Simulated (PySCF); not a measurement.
## Computed and published core binding energies of `CCO`

Measured values to reproduce (core binding energies): C 1s of C2 292.30 eV [1]; O 1s of O3 538.70 eV [1]. Sources and the comparison follow the method.

Compound: C2H6O.
SMILES with atom numbers: `[CH3:1][CH2:2][OH:3]`

The calculation used delta-SCF UKS SCAN, pcX-3 on the ionised atom, pcseg-2 elsewhere, spin-free X2C (PySCF 2.14.0). These are vertical core ionisation energies against the vacuum level, from separate self-consistent calculations with and without the core hole.

```json
{"atom": "C2", "environment": "carbinol carbon (C–OH)", "level": "C 1s", "this calculation (eV)": "292.22", "reference (eV)": "292.30", "difference (eV)": "-0.08", "source": "[1]"}
{"atom": "O3", "environment": "alcohol oxygen", "level": "O 1s", "this calculation (eV)": "538.68", "reference (eV)": "538.70", "difference (eV)": "-0.02", "source": "[1]"}
```

[1] measured, gas; Abu-samha, Wang, Carroll, Saethre, Boerve, Phys. Chem. Chem. Phys. 2026 (oxygen 1s photoelectron spectroscopy of gaseous alcohols) Note: vertical.

Q: How far is it from the measured entries?

A: Over the 2 different measured values (2 distinct lines) the mean signed difference is -0.05 eV, the mean unsigned one 0.05 eV and the largest 0.08 eV. The calculation is vertical and has no vibrational structure, and measured positions depend on the energy calibration.

Q: What does the calculation give for the levels without a reference value here?

A: C1 C 1s 290.77 eV.

Lowest listed C 1s: C1, bonded to C and 3 H. Highest, 1.45 eV above it: C2, bonded to O, C and 2 H. Summing the Pauling electronegativity differences to the bonded atoms, each weighted by its formal bond order, gives -1.05 for the lowest site and +0.19 for the highest.

Geometry: PBE0-D3(BJ)/def2-TZVP, one conformer, isolated molecule.

The values belong to the conformer `[CH3:1][CH2:2][OH:3]`: H–O3–C2–C1 -59°.

The PySCF run behind this (9 atoms in its input) took 42 s of wall time on one thread of Arm Neoverse N1, with a peak memory of 0.86 GiB. The host was shared, so the time is rough.
